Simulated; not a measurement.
Rutile MnF2: PBE at its full settings (plane-wave cutoff 520 eV, 8×8×10 k mesh (along the axes of the cell as run), Fermi–Dirac smearing 0.01 eV, spin-polarised with opposed moments, scalar-relativistic PAW data made under PBE) and at cheaper ones, in a cell of 6 atoms with Γ-centred meshes.

```tsv
level and setting	equilibrium volume per atom (Å³/atom)	bulk modulus B0 (GPa)	magnetic moment (μB)
PBE	13.49	82.7	4.17
PBE (Γ point alone)	13.79	60.7	3.94
PBE (2×2×2 k mesh)	13.49	83.7	4.16
PBE (4×4×4 k mesh)	13.49	82.8	4.17
```

Largest shifts from the full settings: equilibrium volume per atom +2.2 % (PBE (Γ point alone)); bulk modulus -27 % (PBE (Γ point alone)); magnetic moment -0.23 μB (PBE (Γ point alone)), against a difference of -0.83 μB of the full result from the reference 5 μB (measured, temperature not stated, site moment of the metal atom, antiferromagnet; as tabulated in Tekliye and Gautam (2024), arXiv:2401.10832). The computed moments are those inside a sphere around one Mn atom and depend on how the spin density is shared out among the atoms, so this difference isn't a miss of PBE alone.

The program's density-functional and Hartree–Fock values are scalar-relativistic unless marked +SOC, with PAW data made under PBE.

Run with cheap settings on purpose, which may leave them unconverged: PBE (2×2×2 k mesh), PBE (4×4×4 k mesh), PBE (Γ point alone).

The program is a quantum-chemistry and plane-wave code.
